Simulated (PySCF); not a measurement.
# BN (triplet): basis, grid and Hamiltonian

Aim: see how much the energy and properties of BN (triplet) depend on the numerical set-up.

The runs use PySCF 2.14.0; each script names its method and basis.

1 further run of the same task is left out (it didn't finish).

### 1 The system as given

BN (triplet): 2 atoms, charge 0, spin multiplicity 3.

Bond lengths: B1–N2 1.323 Å.

### 2 The base run

File input.py:

```python
from pyscf import gto, dft

mol = gto.M(
    atom='B 0 0 0; N 0 0 1.323',
    basis='aug-cc-pvdz',
    charge=0,
    spin=2,
    verbose=4,
)
mf = dft.ROKS(mol, xc='camb3lyp')
mf.kernel()
mf.analyze()
print('orbital energies (hartree):', mf.mo_energy[..., max(0, mol.nelec[1]-3):mol.nelec[0]+3].round(4))
```

The run is started by

```bash
$ OMP_NUM_THREADS=1 python input.py
```

Its log is not repeated here.

Base result: E(SCF) = -79.378565 Eh, 9 cycles, μ = 2.27 D.

The bond length is a typed value, not an optimised one. The triplet is typed in the script; nothing here shows that it is the ground state.

### 3 Cc-pvdz-dk (X2C on)

Variant 1 changes basis set: aug-cc-pvdz → cc-pvdz-dk; spin-free X2C: off → on.

input.py, as its differences from that of step 2:

```diff
@@ -4,3 +4,3 @@
     atom='B 0 0 0; N 0 0 1.323',
-    basis='aug-cc-pvdz',
+    basis='cc-pvdz-dk',
     charge=0,
@@ -10,2 +10,3 @@
 mf = dft.ROKS(mol, xc='camb3lyp')
+mf = mf.sfx2c1e()
 mf.kernel()
```

The run is started by

```bash
$ OMP_NUM_THREADS=1 python input.py
```

The program printed:

```text
PySCF version 2.14.0

[INPUT] verbose = 4
[INPUT] num. atoms = 2
[INPUT] num. electrons = 12
[INPUT] charge = 0
[INPUT] spin (= nelec alpha-beta = 2S) = 2
[INPUT] symmetry False subgroup None
[INPUT] Mole.unit = angstrom
[INPUT] Symbol           X                Y                Z      unit          X                Y                Z       unit  Magmom
[INPUT]  1 B      0.000000000000   0.000000000000   0.000000000000 AA    0.000000000000   0.000000000000   0.000000000000 Bohr   0.0
[INPUT]  2 N      0.000000000000   0.000000000000   1.323000000000 AA    0.000000000000   0.000000000000   2.500107662800 Bohr   0.0

nuclear repulsion = 13.9993971142857
number of shells = 10
number of NR pGTOs = 52
number of NR cGTOs = 28
basis = cc-pvdz-dk
ecp = {}

******** <class 'pyscf.x2c.sfx2c1e.sfX2C1eROKS'> ********
method = sfX2C1eROKS
initial guess = minao
damping factor = 0
level_shift factor = 0
DIIS = <class 'pyscf.scf.diis.CDIIS'>
diis_start_cycle = 1
diis_space = 8
diis_damp = 0
SCF conv_tol = 1e-09
SCF conv_tol_grad = None
SCF max_cycles = 50
direct_scf = True
direct_scf_tol = 1e-13
num. doubly occ = 5  num. singly occ = 2
XC library pyscf.dft.libxc version 7.0.0
    S. Lehtola, C. Steigemann, M. J.T. Oliveira, and M. A.L. Marques.,  SoftwareX 7, 1–5 (2018)
XC functionals = camb3lyp
    T. Yanai, D. P. Tew, and N. C. Handy.,  Chem. Phys. Lett. 393, 51 (2004)
radial grids:
    Treutler-Ahlrichs [JCP 102, 346 (1995); DOI:10.1063/1.469408] (M4) radial grids

becke partition: Becke, JCP 88, 2547 (1988); DOI:10.1063/1.454033
pruning grids: <function nwchem_prune>
grids dens level: 3
symmetrized grids: False
atomic radii adjust function: <function treutler_atomic_radii_adjust>
small_rho_cutoff = 0

******** <class 'pyscf.x2c.sfx2c1e.SpinFreeX2CHelper'> ********
approx = 1e
xuncontract = 1
Set gradient conv threshold to 3.16228e-05
tot grids = 27952
init E= -79.403577793288
  HOMO = -0.228714941171821  LUMO = 0.029505638032875  gap/eV = 7.02654
cycle= 1 E= -79.3777238501278  delta_E= 0.0259  |g|= 0.236  |ddm|= 1.09
  HOMO = -0.254671319639863  LUMO = 0.0427020652192782  gap/eV = 8.09194
cycle= 2 E= -79.3078199027986  delta_E= 0.0699  |g|= 0.516  |ddm|= 0.486
  HOMO = -0.261997758700136  LUMO = 0.0443418729382314  gap/eV = 8.33593
cycle= 3 E= -79.4056550141985  delta_E= -0.0978  |g|= 0.0579  |ddm|= 0.334
  HOMO = -0.248442082708751  LUMO = 0.0545929217034777  gap/eV = 8.24600
cycle= 4 E= -79.4074436062261  delta_E= -0.00179  |g|= 0.0297  |ddm|= 0.0512
  HOMO = -0.24903187092937  LUMO = 0.0546936412501854  gap/eV = 8.26479
cycle= 5 E= -79.4083232594509  delta_E= -0.00088  |g|= 0.00751  |ddm|= 0.0558
  HOMO = -0.250085438426114  LUMO = 0.0548576043878667  gap/eV = 8.29792
cycle= 6 E= -79.4083851476456  delta_E= -6.19e-05  |g|= 0.00113  |ddm|= 0.0177
  HOMO = -0.24988038046217  LUMO = 0.0550343902807422  gap/eV = 8.29715
cycle= 7 E= -79.4083860402373  delta_E= -8.93e-07  |g|= 0.000154  |ddm|= 0.00193
  HOMO = -0.249958824938312  LUMO = 0.0550344673254568  gap/eV = 8.29929
cycle= 8 E= -79.4083860657598  delta_E= -2.55e-08  |g|= 1.88e-05  |ddm|= 0.000303
  HOMO = -0.249950948208485  LUMO = 0.0550410066129526  gap/eV = 8.29925
cycle= 9 E= -79.408386066614  delta_E= -8.54e-10  |g|= 6.27e-06  |ddm|= 5.1e-05
  HOMO = -0.24995092422298  LUMO = 0.0550416057084829  gap/eV = 8.29927
Extra cycle  E= -79.4083860666647  delta_E= -5.07e-11  |g|= 6.13e-06  |ddm|= 1.2e-05
converged SCF energy = -79.4083860666647
**** SCF Summaries ****
Total Energy =                         -79.408386066664690
Nuclear Repulsion Energy =              13.999397114285713
One-electron Energy =                 -134.438795001351451
Two-electron Energy =                   41.031011820401048
Two-electron Coulomb Energy =           51.820823807980453
DFT Exchange-Correlation Energy =      -10.789811987579402
HOMO-LUMO gap [eV] =                     8.299269465181453
**** MO energy ****
                Roothaan           | alpha              | beta
MO #1   energy= -14.4514102110768  | -14.4591166404245  | -14.4437037817223  occ= 2
MO #2   energy= -6.9184486879152   | -6.92618825812694  | -6.9107091177216   occ= 2
MO #3   energy= -0.893281164521907 | -0.925155749418639 | -0.861406584414911 occ= 2
MO #4   energy= -0.441467902841683 | -0.466285314694083 | -0.416650120076465 occ= 2
MO #5   energy= -0.372290669854005 | -0.383607486718985 | -0.360973852989019 occ= 2
MO #6   energy= -0.277776786803202 | -0.426015865450425 | -0.129538149289845 occ= 1
MO #7   energy= -0.24995092422298  | -0.394408013090792 | -0.105494098324904 occ= 1
MO #8   energy= 0.0550416057084829 | 0.0189515865199748 | 0.0911320660290006 occ= 0
MO #9   energy= 0.0561946171025625 | 0.0411750329955607 | 0.0712142012095636 occ= 0
MO #10  energy= 0.188984696957962  | 0.182652003357932  | 0.195317389361266  occ= 0
MO #11  energy= 0.330119568260597  | 0.316146270297789  | 0.344092791847406  occ= 0
MO #12  energy= 0.333748327005392  | 0.327456701560095  | 0.340039952450687  occ= 0
MO #13  energy= 0.373633880728853  | 0.350926749102935  | 0.396340935630567  occ= 0
MO #14  energy= 0.61595835278793   | 0.589420503254616  | 0.64249618711407   occ= 0
MO #15  energy= 0.736515403753027  | 0.721398379036014  | 0.751632426394321  occ= 0
MO #16  energy= 0.738940425060095  | 0.721104228861534  | 0.756776621258658  occ= 0
MO #17  energy= 0.740826194767442  | 0.727980564173465  | 0.753671822759063  occ= 0
MO #18  energy= 0.847410608382063  | 0.822285327319503  | 0.872535946323741  occ= 0
MO #19  energy= 0.856687902205306  | 0.849250925780954  | 0.86412487862966   occ= 0
MO #20  energy= 0.88822757961006   | 0.853944210000695  | 0.92251096575567   occ= 0
MO #21  energy= 0.898066438606485  | 0.879006270129661  | 0.917126607083308  occ= 0
MO #22  energy= 1.25626625303364   | 1.24164123010122   | 1.27089127367424   occ= 0
MO #23  energy= 1.44939207016261   | 1.42818518518187   | 1.47059895218235   occ= 0
MO #24  energy= 1.88845914174817   | 1.86219319144357   | 1.91472509205277   occ= 0
MO #25  energy= 1.89005203212489   | 1.86232404932244   | 1.91778001480475   occ= 0
MO #26  energy= 2.21168334033545   | 2.18225050573647   | 2.24111617589692   occ= 0
MO #27  energy= 2.22701375650035   | 2.21643856532565   | 2.23758894767504   occ= 0
MO #28  energy= 2.61062534828419   | 2.59399491089977   | 2.62725578570804   occ= 0
 ** Mulliken pop on meta-lowdin orthogonal AOs  **
 ** Mulliken pop  **
pop of  0 B 1s            1.99971
pop of  0 B 2s            1.09901
pop of  0 B 3s            0.00840
pop of  0 B 2px           0.48283
pop of  0 B 2py           0.48230
pop of  0 B 2pz           0.70664
pop of  0 B 3px           0.00074
pop of  0 B 3py           0.00074
pop of  0 B 3pz           0.02479
pop of  0 B 3dxy          0.00004
pop of  0 B 3dyz          0.00342
pop of  0 B 3dz^2         0.00232
pop of  0 B 3dxz          0.00342
pop of  0 B 3dx2-y2       0.00000
pop of  1 N 1s            1.99993
pop of  1 N 2s            1.62667
pop of  1 N 3s            0.00798
pop of  1 N 2px           1.01146
pop of  1 N 2py           1.01060
pop of  1 N 2pz           1.51453
pop of  1 N 3px           0.00011
pop of  1 N 3py           0.00011
pop of  1 N 3pz           0.00137
pop of  1 N 3dxy          0.00002
pop of  1 N 3dyz          0.00214
pop of  1 N 3dz^2         0.00859
pop of  1 N 3dxz          0.00214
pop of  1 N 3dx2-y2       0.00000
 ** Mulliken atomic charges  **
charge of    0B =      0.18565
charge of    1N =     -0.18565
Dipole moment(X, Y, Z, Debye): -0.00000, -0.00000, -1.87772
orbital energies (hartree): [-0.8933 -0.4415 -0.3723 -0.2778 -0.25    0.055   0.0562  0.189 ]
```

Run time: 1.6 s. Hardware: 1 thread of Arm Neoverse V2, shared host.

This run: E(SCF) = -79.408386 Eh, 9 cycles, μ = 1.88 D.

### 4 Integration grid 5

Variant 2 changes integration grid: default → 5.

input.py, as its differences from that of step 2:

```diff
@@ -10,2 +10,3 @@
 mf = dft.ROKS(mol, xc='camb3lyp')
+mf.grids.level = 5
 mf.kernel()
```

The run is started by

```bash
$ OMP_NUM_THREADS=1 python input.py
```

The program printed:

```text
PySCF version 2.14.0

[INPUT] verbose = 4
[INPUT] num. atoms = 2
[INPUT] num. electrons = 12
[INPUT] charge = 0
[INPUT] spin (= nelec alpha-beta = 2S) = 2
[INPUT] symmetry False subgroup None
[INPUT] Mole.unit = angstrom
[INPUT] Symbol           X                Y                Z      unit          X                Y                Z       unit  Magmom
[INPUT]  1 B      0.000000000000   0.000000000000   0.000000000000 AA    0.000000000000   0.000000000000   0.000000000000 Bohr   0.0
[INPUT]  2 N      0.000000000000   0.000000000000   1.323000000000 AA    0.000000000000   0.000000000000   2.500107662800 Bohr   0.0

nuclear repulsion = 13.9993971142857
number of shells = 16
number of NR pGTOs = 70
number of NR cGTOs = 46
basis = aug-cc-pvdz
ecp = {}

******** <class 'pyscf.dft.roks.ROKS'> ********
method = ROKS
initial guess = minao
damping factor = 0
level_shift factor = 0
DIIS = <class 'pyscf.scf.diis.CDIIS'>
diis_start_cycle = 1
diis_space = 8
diis_damp = 0
SCF conv_tol = 1e-09
SCF conv_tol_grad = None
SCF max_cycles = 50
direct_scf = True
direct_scf_tol = 1e-13
num. doubly occ = 5  num. singly occ = 2
XC library pyscf.dft.libxc version 7.0.0
    S. Lehtola, C. Steigemann, M. J.T. Oliveira, and M. A.L. Marques.,  SoftwareX 7, 1–5 (2018)
XC functionals = camb3lyp
    T. Yanai, D. P. Tew, and N. C. Handy.,  Chem. Phys. Lett. 393, 51 (2004)
radial grids:
    Treutler-Ahlrichs [JCP 102, 346 (1995); DOI:10.1063/1.469408] (M4) radial grids

becke partition: Becke, JCP 88, 2547 (1988); DOI:10.1063/1.454033
pruning grids: <function nwchem_prune>
grids dens level: 5
symmetrized grids: False
atomic radii adjust function: <function treutler_atomic_radii_adjust>
small_rho_cutoff = 0
Set gradient conv threshold to 3.16228e-05
tot grids = 85272
init E= -79.3689360990906
  HOMO = -0.231533464975789  LUMO = 0.0125855086840928  gap/eV = 6.64282
cycle= 1 E= -79.3474869186978  delta_E= 0.0214  |g|= 0.228  |ddm|= 1.15
  HOMO = -0.271252591526223  LUMO = 0.00832467184500746  gap/eV = 7.60768
cycle= 2 E= -79.2908074584535  delta_E= 0.0567  |g|= 0.48  |ddm|= 0.455
  HOMO = -0.273851056534799  LUMO = 0.0139282281381628  gap/eV = 7.83087
cycle= 3 E= -79.3755410705674  delta_E= -0.0847  |g|= 0.0658  |ddm|= 0.341
  HOMO = -0.257612267431012  LUMO = 0.0206414301268736  gap/eV = 7.57167
cycle= 4 E= -79.3775329923699  delta_E= -0.00199  |g|= 0.0299  |ddm|= 0.0543
  HOMO = -0.257538248718154  LUMO = 0.0206629185633259  gap/eV = 7.57024
cycle= 5 E= -79.3785019615682  delta_E= -0.000969  |g|= 0.00713  |ddm|= 0.0605
  HOMO = -0.258890688373848  LUMO = 0.0205378101586162  gap/eV = 7.60364
cycle= 6 E= -79.3785635785848  delta_E= -6.16e-05  |g|= 0.0012  |ddm|= 0.0184
  HOMO = -0.258654181308388  LUMO = 0.0206532286983324  gap/eV = 7.60034
cycle= 7 E= -79.3785645636324  delta_E= -9.85e-07  |g|= 0.000154  |ddm|= 0.00195
  HOMO = -0.258734227254156  LUMO = 0.0206557410663203  gap/eV = 7.60259
cycle= 8 E= -79.3785645874289  delta_E= -2.38e-08  |g|= 2.07e-05  |ddm|= 0.000273
  HOMO = -0.258726655542965  LUMO = 0.0206586443141273  gap/eV = 7.60246
cycle= 9 E= -79.378564588214  delta_E= -7.85e-10  |g|= 6.73e-06  |ddm|= 5.39e-05
  HOMO = -0.258726903268321  LUMO = 0.0206588289271759  gap/eV = 7.60247
Extra cycle  E= -79.3785645882706  delta_E= -5.65e-11  |g|= 6.3e-06  |ddm|= 1.54e-05
converged SCF energy = -79.3785645882706
**** SCF Summaries ****
Total Energy =                         -79.378564588270578
Nuclear Repulsion Energy =              13.999397114285713
One-electron Energy =                 -134.314528939360883
Two-electron Energy =                   40.936567236804592
Two-electron Coulomb Energy =           51.704757174456446
DFT Exchange-Correlation Energy =      -10.768189937651851
HOMO-LUMO gap [eV] =                     7.602473007252016
**** MO energy ****
                Roothaan           | alpha              | beta
MO #1   energy= -14.4526526316266  | -14.4603322617019  | -14.44497300154    occ= 2
MO #2   energy= -6.92386633382478  | -6.93195181587482  | -6.91578085184862  occ= 2
MO #3   energy= -0.900699617672814 | -0.932188545807069 | -0.869210693799051 occ= 2
MO #4   energy= -0.449150285793893 | -0.472554242694328 | -0.425745955152562 occ= 2
MO #5   energy= -0.380013097079088 | -0.39113014872172  | -0.368896045436371 occ= 2
MO #6   energy= -0.285493037883851 | -0.433456278655975 | -0.137530236470259 occ= 1
MO #7   energy= -0.258726903268321 | -0.40327734764575  | -0.114176641490769 occ= 1
MO #8   energy= 0.0206588289271759 | 0.0056144290000431 | 0.0357034486730517 occ= 0
MO #9   energy= 0.0218001779589134 | 0.0156963168582333 | 0.0279040390590662 occ= 0
MO #10  energy= 0.0365683900276363 | 0.0351575173245163 | 0.0379791830501469 occ= 0
MO #11  energy= 0.0408746195428482 | 0.0405019378715105 | 0.0412472661565436 occ= 0
MO #12  energy= 0.0673778604822672 | 0.0481155555984705 | 0.0866402660480294 occ= 0
MO #13  energy= 0.0679105700825189 | 0.0590385302832944 | 0.0767826098816018 occ= 0
MO #14  energy= 0.152488953069054  | 0.150994384960306  | 0.153983525089608  occ= 0
MO #15  energy= 0.16474323930152   | 0.161840906739834  | 0.167645632742196  occ= 0
MO #16  energy= 0.167785358493602  | 0.167474797665848  | 0.16809591932122   occ= 0
MO #17  energy= 0.187562253052362  | 0.183481347828694  | 0.191643153435262  occ= 0
MO #18  energy= 0.211767483395296  | 0.211195816822204  | 0.212339149968404  occ= 0
MO #19  energy= 0.212396115232201  | 0.211857486758214  | 0.212934741654679  occ= 0
MO #20  energy= 0.279260383793511  | 0.273780481420797  | 0.284740282627371  occ= 0
MO #21  energy= 0.305572360223751  | 0.298774390479308  | 0.312370380165705  occ= 0
MO #22  energy= 0.308847314020406  | 0.307628511407414  | 0.310066116633389  occ= 0
MO #23  energy= 0.390602069142595  | 0.386096134241707  | 0.395107990186724  occ= 0
MO #24  energy= 0.418515433425032  | 0.410202466621978  | 0.42682835905395   occ= 0
MO #25  energy= 0.423940291993437  | 0.419441189543224  | 0.428439394443655  occ= 0
MO #26  energy= 0.578524067428618  | 0.550097009471493  | 0.606951088677346  occ= 0
MO #27  energy= 0.642588598973962  | 0.631850015922538  | 0.653327178133558  occ= 0
MO #28  energy= 0.654518119653879  | 0.646142020500718  | 0.662894218807035  occ= 0
MO #29  energy= 0.656366755089746  | 0.650315566028718  | 0.662417941452425  occ= 0
MO #30  energy= 0.77078452958268   | 0.754442969488448  | 0.787126108605184  occ= 0
MO #31  energy= 0.779790140881697  | 0.772291840150386  | 0.787288441613001  occ= 0
MO #32  energy= 0.929379119858667  | 0.914047061024385  | 0.944711178692964  occ= 0
MO #33  energy= 0.929725198676017  | 0.913969749098582  | 0.945480644861321  occ= 0
MO #34  energy= 0.959290098486372  | 0.94826637925605   | 0.970313818057839  occ= 0
MO #35  energy= 1.05771142171845   | 1.0273404048704    | 1.08808246226352   occ= 0
MO #36  energy= 1.0668771116825    | 1.05454313426773   | 1.07921108909726   occ= 0
MO #37  energy= 1.19559589969264   | 1.17674707236349   | 1.2144447301992    occ= 0
MO #38  energy= 1.20586410542569   | 1.19601608072804   | 1.21571213012334   occ= 0
MO #39  energy= 1.34458800492625   | 1.32476421125274   | 1.36441179465164   occ= 0
MO #40  energy= 1.49548266910436   | 1.48518047688053   | 1.50578485998232   occ= 0
MO #41  energy= 2.00576599289193   | 1.990997324967     | 2.02053466081644   occ= 0
MO #42  energy= 2.29100022354614   | 2.26791477674697   | 2.31408567034532   occ= 0
MO #43  energy= 2.29258588201755   | 2.26797075540622   | 2.31720100854916   occ= 0
MO #44  energy= 2.35799833011914   | 2.33063526632275   | 2.38536139706904   occ= 0
MO #45  energy= 2.37324715633261   | 2.36444701152597   | 2.38204730113925   occ= 0
MO #46  energy= 2.72566646499074   | 2.70899396773693   | 2.74233896226437   occ= 0
 ** Mulliken pop on meta-lowdin orthogonal AOs  **
 ** Mulliken pop  **
pop of  0 B 1s            1.99969
pop of  0 B 2s            1.08286
pop of  0 B 3s            0.00730
pop of  0 B 4s            0.00045
pop of  0 B 2px           0.30589
pop of  0 B 2py           0.63707
pop of  0 B 2pz           0.71019
pop of  0 B 3px           0.00151
pop of  0 B 3py           0.00125
pop of  0 B 3pz           0.01900
pop of  0 B 4px           0.00001
pop of  0 B 4py           0.00000
pop of  0 B 4pz           0.00020
pop of  0 B 3dxy          0.00001
pop of  0 B 3dyz          0.00604
pop of  0 B 3dz^2         0.00246
pop of  0 B 3dxz          0.00271
pop of  0 B 3dx2-y2       0.00004
pop of  0 B 4dxy          0.00000
pop of  0 B 4dyz          0.00013
pop of  0 B 4dz^2         0.00024
pop of  0 B 4dxz          0.00001
pop of  0 B 4dx2-y2       0.00000
pop of  1 N 1s            1.99993
pop of  1 N 2s            1.62614
pop of  1 N 3s            0.01696
pop of  1 N 4s            0.00176
pop of  1 N 2px           0.73885
pop of  1 N 2py           1.30119
pop of  1 N 2pz           1.52006
pop of  1 N 3px           0.00008
pop of  1 N 3py           0.00063
pop of  1 N 3pz           0.00144
pop of  1 N 4px           0.00009
pop of  1 N 4py           0.00001
pop of  1 N 4pz           0.00026
pop of  1 N 3dxy          0.00001
pop of  1 N 3dyz          0.00251
pop of  1 N 3dz^2         0.01044
pop of  1 N 3dxz          0.00185
pop of  1 N 3dx2-y2       0.00003
pop of  1 N 4dxy          0.00000
pop of  1 N 4dyz          0.00013
pop of  1 N 4dz^2         0.00053
pop of  1 N 4dxz          0.00002
pop of  1 N 4dx2-y2       0.00000
 ** Mulliken atomic charges  **
charge of    0B =      0.22293
charge of    1N =     -0.22293
Dipole moment(X, Y, Z, Debye):  0.00000,  0.00000, -2.26827
orbital energies (hartree): [-0.9007 -0.4492 -0.38   -0.2855 -0.2587  0.0207  0.0218  0.0366]
```

Wall time 4.4 s (1 thread of Arm Neoverse V2, shared host); peak memory 0.25 GiB.

Result: E(SCF) = -79.378565 Eh (no change), 9 cycles, μ = 2.27 D.

[end of part 1 of 3]
